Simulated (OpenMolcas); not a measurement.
# AlCl (aluminium monochloride): levels of theory compared

Aim: a comparison of 6 runs (HF/STO-3G, B2PLYP/STO-3G, B3LYP/STO-3G, SVWN5/STO-3G, UB3LYP/STO-3G, MP2/STO-3G) of AlCl (aluminium monochloride). 

Program for the calculation: OpenMolcas 26.06.

2 further runs of the same task are left out: 1 for a known fault of the program, 1 set aside as unsound or not needed.

**Experimental background.**

For the free AlCl molecule, ultraviolet absorption in laser-ablated gas cooled by helium puts the A¹Π(v′=0) ← X¹Σ⁺(v=0) Q branch of Al³⁵Cl, a peak of overlapping lines, at 38237.4877 ± 0.0005 cm⁻¹ [1]. Laser-induced fluorescence in a cryogenic buffer-gas beam used the same Q transitions, at a nominal wavelength of 261.5 nm [2]. A Dunham fit to the absorption data, which cover only the 0–0 and 1–1 bands, gives a minimum-to-minimum energy Tₑ of 38253.22 ± 0.02 cm⁻¹ [1]. The Q-branch peak lies about 16 cm⁻¹ below this, chiefly because the zero-point energy is smaller in the A state.

For the A state, the fit gives harmonic frequencies ωₑ of 452.54 ± 0.05 cm⁻¹ (Al³⁵Cl) and 447.19 ± 0.05 cm⁻¹ (Al³⁷Cl) [1]; anharmonicity puts the fundamentals about 11 cm⁻¹ lower. The rotational constants Bₑ are 0.24535 ± 0.00002 and 0.23958 ± 0.00002 cm⁻¹, respectively [1]. The equilibrium bond length is reported as 2.1220 Å [1], but Bₑ implies a bond about 0.002 Å longer, so the third decimal is doubtful.

For the a³Π₁ state, two experimental Tₑ values quoted from earlier work are 24593.84 and 24855.46 cm⁻¹ [1]. Their difference is close to the zero-point energy of the triplet state, so the higher value may refer to its v=0 level, counted from the ground-state minimum, rather than to its own minimum. The same two experiments give a³Π₁–a³Π₀ splittings of 65.84 and 62.36 cm⁻¹, and a³Π₂–a³Π₁ splittings of 64.16 and 64.29 cm⁻¹ [1]; the spread is thus much larger for the lower interval.

Sources

[1] "Spectroscopy on the $A^1\Pi \leftarrow X^1\Sigma^+$ Transition of Buffer-Gas Cooled AlCl" (2021, arXiv:2105.01211)
[2] "Low Duty Cycle Pulsed UV Technique for Spectroscopy of Aluminum Monochloride" (2024, arXiv:2406.03483)

This is context; the session makes no direct comparison.

### 1 The structure to begin with

AlCl has 2 atoms, charge 0, and is taken as a singlet. As SMILES, `[Al][Cl]`. The Al1–Cl2 distance was set to 4.260 Å, away from the relaxed value.

### 2 The energy at HF/STO-3G (run 1)

Input file input.xyz:

```xyz
2

Al     0.000000     0.000000    -2.130087
Cl     0.000000     0.000000     2.130113
```

Input file calc.input:

```
&GATEWAY
BASLIB = $CurrDir
COORD = input.xyz
BASIS = STO-3G
GROUP = NoSym
&SEWARD
&SCF
THRESHOLDS = 1e-10 1e-07 1e-07 1e-05
PRORBITALS = 1 1
```

The basis set STO-3G is read from a file made from the Basis Set Exchange's data (not shown).

Run with:

```bash
export MOLCAS_MEM=1860
pymolcas calc.input > calc.log
```

Output:

```text
--- Start Module: gateway ---
[...]
--- Stop Module: gateway /rc=_RC_ALL_IS_WELL_ ---
--- Start Module: seward ---
[...]
      Basis functions           18
--- Stop Module: seward /rc=_RC_ALL_IS_WELL_ ---
--- Start Module: scf ---
[...]
       Convergence after  11 Iterations
[...]
::    Total SCF energy                               -693.4871334662
[...]
      Total spin, S                                     0.0000000000
[...]
      Total electronic charge=   30.000000
      Total            charge=   -0.000000
[...]
      Dipole Moment (debye):
      Origin of the operator (angstrom)=    0.0000    0.0000    0.2746
                   X= -5.9623E-16               Y= -1.7904E-16               Z= -1.9751E+01           Total=  1.9751E+01
      Quadrupole Moment (debye*angstrom):
[...]
--- Stop Module: scf /rc=_RC_ALL_IS_WELL_ ---
[...]
```

Run time: 1.5 s. Hardware: 1 thread of Arm Neoverse V2, shared host; peak memory 0.37 GiB.

### 3 A single-point energy at B2PLYP/STO-3G (run 2)

input.xyz is that of step 2.

Input file calc.inp:

```
* AlCl Kohn-Sham DFT
&GATEWAY
BasLib
$CurrDir
Coord
input.xyz
Basis
STO-3G
Group
NoSym
&SEWARD
GridInput
Grid=UltraFine
End of Grid
&SCF
KSDFT
B2PLYP_SCF
Thresholds
1e-10 1e-07 1e-07 1e-05
PrOrbitals
1 1
&MBPT2
Frozen
10
```

The basis set STO-3G is read from a file made from the Basis Set Exchange's data (not shown).

Run with:

```bash
export MOLCAS_MEM=1860
pymolcas calc.inp > calc.log
```

Output:

```text
--- Start Module: gateway ---
[...]
--- Stop Module: gateway /rc=_RC_ALL_IS_WELL_ ---
[...]
      Basis functions           18
[...]
--- Start Module: scf ---
[...]
       Convergence after  10 Iterations
[...]
::    Total KS-DFT energy                            -694.2628085520
[...]
      Total spin, S                                     0.0000000000
[...]
      Total electronic charge=   30.000000
      Total            charge=   -0.000000
[...]
      Dipole Moment (debye):
      Origin of the operator (angstrom)=    0.0000    0.0000    0.2746
                   X=  6.6622E-16               Y= -9.2905E-16               Z= -1.7180E+01           Total=  1.7180E+01
      Quadrupole Moment (debye*angstrom):
[...]
--- Stop Module: scf /rc=_RC_ALL_IS_WELL_ ---
[...]
--- Start Module: mbpt2 ---
[...]
 ###    WARNING: MP2 implementation intended for RHF references only         ###
 ###############################################################################
MBPT2 WARNING: Reference function according to RunFile:KS-DFT
I'll assume you know what you're doing and continue
WARNING!
Default frozen orbitals as non valence orbitals is overwritten by user input.
Default values:   7
[...]
       Reference weight ( Cref**2 )         =        0.90693
::    Total MBPT2 energy                             -694.3048154076
[...]
      Total MBPT2 calculations                           0.03      0.04
--- Stop Module: mbpt2 /rc=_RC_ALL_IS_WELL_ ---
[...]
```

It took 2.4 s on 1 thread of Arm Neoverse V2, shared host; peak memory 0.37 GiB.

### 4 A single-point energy at B3LYP/STO-3G (run 3)

input.xyz is that of step 3.

Input file calc.inp:

```
&gateway
 baslib=$CurrDir
 coord=input.xyz
 basis=STO-3G
 group=NoSym

&seward
 gridinput
 Grid=UltraFine
 End of Grid

&scf
 ksdft=B3LYP
 thresholds=1e-10 1e-07 1e-07 1e-05
 prorbitals=1 1
```

The basis set STO-3G is read from a file made from the Basis Set Exchange's data (not shown).

Run with:

```bash
export MOLCAS_MEM=1860
pymolcas calc.inp > calc.log
```

Output:

```text
--- Start Module: gateway ---
[...]
--- Stop Module: gateway /rc=_RC_ALL_IS_WELL_ ---
--- Start Module: seward ---
[...]
      Basis functions           18
--- Stop Module: seward /rc=_RC_ALL_IS_WELL_ ---
--- Start Module: scf ---
[...]
       Convergence after  17 Iterations
[...]
::    Total KS-DFT energy                            -694.5625106849
[...]
      Total spin, S                                     0.0000000000
[...]
      Total electronic charge=   30.000000
      Total            charge=   -0.000000
[...]
      Dipole Moment (debye):
      Origin of the operator (angstrom)=    0.0000    0.0000    0.2746
                   X=  6.7527E-16               Y= -3.1610E-15               Z= -1.4667E+01           Total=  1.4667E+01
      Quadrupole Moment (debye*angstrom):
[...]
--- Stop Module: scf /rc=_RC_ALL_IS_WELL_ ---
[...]
```

It took 3.3 s on 1 thread of Arm Neoverse V2, shared host; peak memory 0.37 GiB.

Runs 4 to 5 aren't shown in full; the table further down has their settings and results.

### 5 The energy at MP2/STO-3G (run 6)

input.xyz is that of step 4.

Input file calc.input:

```
>>> EXPORT MOLCAS_PRINT=2

&GATEWAY
 BasLib=$CurrDir
 Coord=input.xyz
 Basis=STO-3G
 Group=NoSym

&SEWARD

&SCF
 Thresholds=1e-10 1e-07 1e-07 1e-05
 PrOrbitals=1 1

&MBPT2
 Frozen=10
```

The basis set STO-3G is read from a file made from the Basis Set Exchange's data (not shown).

Run with:

```bash
export MOLCAS_MEM=1860
pymolcas calc.input > calc.log
```

Output:

```text
--- Start Module: gateway ---
[...]
--- Stop Module: gateway /rc=_RC_ALL_IS_WELL_ ---
[...]
      Basis functions           18
[...]
--- Start Module: scf ---
[...]
       Convergence after  11 Iterations
[...]
::    Total SCF energy                               -693.4871334662
[...]
      Total spin, S                                     0.0000000000
[...]
      Total electronic charge=   30.000000
      Total            charge=   -0.000000
[...]
      Dipole Moment (debye):
      Origin of the operator (angstrom)=    0.0000    0.0000    0.2746
                   X= -5.9623E-16               Y= -1.7904E-16               Z= -1.9751E+01           Total=  1.9751E+01
      Quadrupole Moment (debye*angstrom):
[...]
--- Stop Module: scf /rc=_RC_ALL_IS_WELL_ ---
--- Start Module: mbpt2 ---
[...]
WARNING!
Default frozen orbitals as non valence orbitals is overwritten by user input.
Default values:   7
[...]
       Reference weight ( Cref**2 )         =        0.98271
::    Total MBPT2 energy                             -693.5090790407
[...]
      Total MBPT2 calculations                           0.03      0.03
--- Stop Module: mbpt2 /rc=_RC_ALL_IS_WELL_ ---
[...]
```

Wall time 1.6 s (1 thread of Arm Neoverse V2, shared host); peak memory 0.37 GiB.

### 6 The series

```csv
run,level,frozen core orbitals,integration grid,energy (Eh),dipole moment (D) of the reference,HOMO energy (eV),LUMO energy (eV),wall time
1,HF/STO-3G,–,–,-693.487133,19.75,-1.86,4.05,1.5 s
2,B2PLYP/STO-3G,10,UltraFine,-694.274150,17.18,-0.57,2.03,2.4 s
3,B3LYP/STO-3G,–,UltraFine,-694.562511,14.67,-0.11,0.88,3.3 s
4,SVWN5/STO-3G,–,UltraFine,-691.952456,12.99,0.32,0.41,5.1 s
5,UB3LYP/STO-3G,–,UltraFine,-694.565500,13.60,-0.23,0.84,6 s
6,MP2/STO-3G,10,–,-693.509079,19.75,-1.86,4.05,1.6 s
```

### 7 Outcome

| quantity | value |
| --- | --- |
| run 6: total energy | -693.50908 Eh |
| run 6: dipole moment (mean-field density) | 19.75 D |
| run 6: HOMO energy (Hartree–Fock orbitals) | -1.86 eV |
| run 6: LUMO energy (Hartree–Fock orbitals) | 4.05 eV |
| run 6: HOMO–LUMO gap (Hartree–Fock orbitals) | 5.91 eV |
| run 6: correlation energy (10 core orbitals frozen) | -21.9 mEh |

What this shows: Over runs 1, 2, 3, 4, 5 the dipole moment (its size) runs from 12.99 D (SVWN5/STO-3G) to 19.75 D (HF/STO-3G). Over runs 1, 2, 3, 4, 5 the HOMO–LUMO gap runs from 0.09 eV (SVWN5/STO-3G) to 5.91 eV (HF/STO-3G). Exact exchange widens orbital gaps. For B2PLYP the log adds the whole second-order term; the table takes 0.27 of it, as the functional is defined. Totals of different functionals can't be ranked against each other. In runs 1, 2, 3, 4, 5, 6 the basis is minimal, so the values are rough. Spin contamination of the reference: run 5 ⟨S²⟩ = 0.25. All runs together took 20 s, the longest 6 s.
